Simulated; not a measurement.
# AlSF (singlet): correlated methods under varied settings at a displaced geometry (v2)

Aim: run AlSF (singlet) at one geometry under a spread of methods and options, and see what each costs and gives.

Method: the settings change from run to run; program: unnamed code, Gaussian basis.

23 further runs of the same task are left out: 6 for a known fault of the program, 9 that didn't finish, 8 set aside as unsound or not needed.

### 1 What is computed

The geometry is a PBE0/def2-TZVP stationary point (not a proven minimum) with its atoms shifted at random (size 0.100 Å).

3 atoms, charge 0, spin multiplicity 1.

Atoms are counted from 1 here; the program's logs count them from 0.

Bond lengths: F1–Al2 1.651 Å, Al2–S3 1.990 Å. Angles: F1–Al2–S3 172.0°.

### 2 CASSCF(4,7)/cc-pVDZ

File in.yaml:

```yaml
crystal:
  periodic: [false, false, false]
  atoms:
    - {symbol: F, position_ang: [0.084376, 0.005225, -1.757569]}
    - {symbol: Al, position_ang: [-0.080498, 0.013599, -0.115175]}
    - {symbol: S, position_ang: [-0.003878, -0.018825, 1.872744]}
basis:
  gaussian: {orbitals: cc-pVDZ}
correlation: {active_space: {window: {electrons: 4, orbitals: 7}}}
accuracy: high
scf: {lower_state_search: off}
```

Run with:

```sh
$ dft run in.yaml --threads 1 --pin off --events-out ev --progress --plain --max-ram 2393MiB
```

The log of the run:

```text
Functional definition: HF
  name "HF"
  cite "Fock, Z. Phys. 61, 126 (1930) doi:10.1007/BF01340294"
  parent pbe
  exchange = exact_x
  correlation = 0
these checks for a lower state are left out or cut short: stability, starts, cluster_reference, orbital_swaps, neighbouring_geometries, increment
974 factors; integrals over basis functions are off by at most 3.4e-9 eV
mean field evaluation 1: about -20106.1853 eV, gradient 3.1e1 eV
mean field evaluation 2: about -20106.3383 eV, gradient 3.1e1 eV
mean field evaluation 4: about -20108.6046 eV, gradient 1.4e0 eV
mean field evaluation 8: about -20108.6558 eV, gradient 3.4e-1 eV
mean field evaluation 16: about -20108.6576 eV, gradient 2.4e-6 eV
mean field -20108.65759193 eV, -738.9795363659 hartree, gradient 8.1e-8 eV, S^2 0.000000; 0 other end points of the search recorded, 0 dependent functions left out
reference -20108.65759193 eV, -738.9795363659 hartree; 19, 19 occupied and 31, 31 virtual orbitals, 974 factors
state -20110.13586189 eV, -739.0338617847 hartree
Total energy: -20110.13586189 eV, -739.0338617847 hartree
Checks for a lower state left out: stability, starts, cluster_reference, orbital_swaps, neighbouring_geometries, increment
```

Run time: 4.5 s. Hardware: 1 thread of Arm Neoverse V1, shared host.

From the report: 441 determinants; active occupations 1.96, 1.95, 0.04, 0.03, 0.01, 0.01, 0.00.

### 3 HF/STO-3G

File in.yaml:

```yaml
crystal:
  periodic: [false, false, false]
  atoms:
    - {symbol: F, position_ang: [0.084376, 0.005225, -1.757569]}
    - {symbol: Al, position_ang: [-0.080498, 0.013599, -0.115175]}
    - {symbol: S, position_ang: [-0.003878, -0.018825, 1.872744]}
basis:
  gaussian: {orbitals: STO-3G, point_charges: [{charge: 0.50, position_ang: [4.649, 0.348, 0.146]}]}
magnetization: {spin_polarized: false}
hamiltonian: {xc: hf}
accuracy: high
scf: {lower_state_search: full}
output: {orbitals: {seedname: orbitals}}
```

Launched as before.

The log of the run:

```text
Functional definition: HF
  name "HF"
  cite "Fock, Z. Phys. 61, 126 (1930) doi:10.1007/BF01340294"
  parent pbe
  exchange = exact_x
  correlation = 0
398 factors; integrals over basis functions are off by at most 2.8e-8 eV
mean field evaluation 1: about -19866.3311 eV, gradient 3.0e1 eV
mean field evaluation 2: about -19866.3466 eV, gradient 3.0e1 eV
mean field evaluation 4: about -19870.5283 eV, gradient 2.1e0 eV
mean field evaluation 8: about -19870.5464 eV, gradient 2.6e-2 eV
mean field -19870.54640295 eV, -730.2291115684 hartree, gradient 2.1e-8 eV, S^2 0.000000; 0 other end points of the search recorded, 0 dependent functions left out
reference -19870.54640295 eV, -730.2291115684 hartree; 19, 19 occupied and 4, 4 virtual orbitals, 398 factors
Total energy: -19870.54640295 eV, -730.2291115684 hartree
```

It took 0.15 s on 1 thread of Arm Neoverse V1, shared host.

### 4 CISD/def2-mTZVP

File in.yaml:

```yaml
crystal:
  periodic: [false, false, false]
  atoms:
    - {symbol: F, position_ang: [0.084376, 0.005225, -1.757569]}
    - {symbol: Al, position_ang: [-0.080498, 0.013599, -0.115175]}
    - {symbol: S, position_ang: [-0.003878, -0.018825, 1.872744]}
basis:
  gaussian: {orbitals: def2-mTZVP}
correlation: {active_space: {ras: {orbitals: [8, 0, 44], electrons: 16, max_holes: 2, max_particles: 2}, fixed_orbitals: true}}
```

Same command.

The log of the run:

```text
Functional definition: HF
  name "HF"
  cite "Fock, Z. Phys. 61, 126 (1930) doi:10.1007/BF01340294"
  parent pbe
  exchange = exact_x
  correlation = 0
530 factors; integrals over basis functions are off by at most 1.2e-3 eV
mean field evaluation 1: about -20107.5771 eV, gradient 3.3e1 eV
mean field evaluation 2: about -20107.6032 eV, gradient 3.3e1 eV
mean field evaluation 4: about -20109.8790 eV, gradient 1.5e0 eV
mean field evaluation 8: about -20109.9107 eV, gradient 1.1e-1 eV
mean field -20109.91093622 eV, -739.0255959189 hartree, gradient 6.0e-6 eV, S^2 0.000000; 0 other end points of the search recorded, 0 dependent functions left out
reference -20109.91093622 eV, -739.0255959189 hartree; 19, 19 occupied and 44, 44 virtual orbitals, 530 factors
state -20119.40266750 eV, -739.3744106096 hartree
Total energy: -20119.40266750 eV, -739.3744106096 hartree
```

Wall time 2.8 s (1 thread of Arm Neoverse V1, shared host).

From the report: 92,017 determinants.

### 5 CCSDTQ on UHF/STO-3G

File in.yaml:

```yaml
crystal:
  periodic: [false, false, false]
  atoms:
    - {symbol: F, position_ang: [0.084376, 0.005225, -1.757569]}
    - {symbol: Al, position_ang: [-0.080498, 0.013599, -0.115175]}
    - {symbol: S, position_ang: [-0.003878, -0.018825, 1.872744]}
basis:
  gaussian: {orbitals: STO-3G}
magnetization: {spin_polarized: true, initial_magnetization: 0}
correlation: {method: ccsdtq, electrons: outside_noble_gas}
accuracy: high
```

Launched as before.

The log of the run (excerpt; [...] marks lines left out):

```text
Functional definition: HF
  name "HF"
  cite "Fock, Z. Phys. 61, 126 (1930) doi:10.1007/BF01340294"
  parent pbe
[...]
398 factors; integrals over basis functions are off by at most 2.8e-8 eV
[...]
mean field -19870.60421480 eV, -730.2312361146 hartree, gradient 7.7e-8 eV, S^2 0.000000; 2 other end points of the search recorded, 0 dependent functions left out
determinant -19870.60421480 eV, -730.2312361146 hartree, with singles and doubles -19873.06978860 eV, -730.3218442806 hartree
determinant -19867.48590614 eV, -730.1166403851 hartree, with singles and doubles -19869.08217013 eV, -730.1753020046 hartree
determinant -19867.30361304 eV, -730.1099412371 hartree, with singles and doubles -19868.99013278 eV, -730.1719196943 hartree
11 core orbitals not correlated: weight in the atoms' cores, before any rotation towards them, 1.000 or more for the frozen orbitals, at most 0.000 for the correlated occupied ones
reference -19870.60421480 eV, -730.2312361146 hartree; 8, 8 occupied and 4, 4 virtual orbitals, 398 factors
second order -2.13944081 eV of doubles, -0.00000000 eV of singles
cycle   1  -2.12507569 eV  change    1.4e-2 eV  update   1.5e-1
[...]
cycle  30  -2.77300127 eV  change   9.4e-10 eV  update   1.4e-9
Total energy: -19873.37721607 eV, -730.3331420318 hartree
```

Wall time 62 s (1 thread of Arm Neoverse V1, shared host); peak memory 0.44 GiB.

From the report: ⟨S²⟩ of the determinant 0.000 (pure singlet: 0.00); correlation -2.7730 eV; T1 0.028; largest double amplitude 0.07.

### 6 All runs side by side

Where basis and cores are those of an earlier RCCSDT(Q)/cc-pVDZ run (-20119.4016 eV), and the state is the same kind, the miss against it is given.

| level | correlated | functions | energy (eV) | from RCCSDT(Q) (meV) | time |
| --- | --- | --- | --- | --- | --- |
| CASSCF(4,7)/cc-pVDZ |  | 50 | -20110.1359 | 9265.7 | 4.5 s |
| HF/STO-3G (beside a point charge) |  | 23 | -19870.5464 |  | 0.15 s |
| CISD/def2-mTZVP | valence | 63 | -20119.4027 |  | 2.8 s |
| CCSDTQ on UHF/STO-3G | outside noble gas | 23 | -19873.3772 |  | 62 s |

### 7 What came out

```
quantity                                      value
    runs                                          4
quickest  HF/STO-3G (beside a point charge), 0.15 s
 slowest                 CCSDTQ on UHF/STO-3G, 62 s
```

**Reading.** Total energies in different bases, with other cores or another treatment of relativity can't be set against each other. CCSDTQ on UHF/STO-3G took 414 times as long as HF/STO-3G (beside a point charge); the jobs differ in more than the method. Hartree-Fock, CASSCF and CASCI lack dynamic correlation by design.
